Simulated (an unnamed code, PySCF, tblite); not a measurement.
## Bulk modulus of zinc-blende BP: levels of theory against measurement

Reference value: 176 GPa (measured, 0 K, zero-point effect removed, sources range from 168 to 176; as tabulated in Goldzak et al. (2022), arXiv:2208.04865).

What do GFN1-xTB, PBE, PBE-D3(BJ), r²SCAN, PBE0, Hartree–Fock, MP2 give, and how far is each from the reference?


```tsv
level (code)	value (GPa)	cell (Å³/atom)	error (%)
GFN1-xTB (tblite)	164	11.96	-6.8
PBE (unnamed code)	162	11.76	-8.0
PBE-D3(BJ) (unnamed code)	170	11.45	-3.4
r²SCAN (unnamed code)	169	11.67	-4.0
PBE0 (unnamed code)	175	11.57	-0.6
Hartree–Fock (PySCF)	174 ± 5	11.98	-1.1
MP2 (PySCF)	179 ± 5	11.31	+1.7
```

Nearest, and too close to rank with a margin of 4.8 % (twice that across the reference) picked here for doubts on the reference and the settings: PBE0 (-0.6 %), Hartree–Fock (-1.1 %), MP2 (+1.7 %), PBE-D3(BJ) (-3.4 %), r²SCAN (-4.0 %). Farthest off: GFN1-xTB (-6.8 %), PBE (-8.0 %). Within 15 %: GFN1-xTB, PBE, PBE-D3(BJ), r²SCAN, PBE0, Hartree–Fock, MP2. Of the first-principles levels, DFT without exact exchange (PBE, PBE-D3(BJ), r²SCAN) would do here.

A ± on a computed value is a rough bar: the spread of its extrapolation, a floor set from checks against published values, or a statistical error. GFN1-xTB: the method was fitted mainly to molecules. GFN1-xTB: the run uses a supercell at the zone centre in place of a k mesh. Each level is taken at its own relaxed cell. Cutoffs and k meshes differ between the levels. The unnamed code's density-functional and Hartree–Fock values are scalar-relativistic unless marked +SOC, with PAW data made under PBE.

Differences are worked out from the printed values.

The unnamed code is a program for electronic structure.
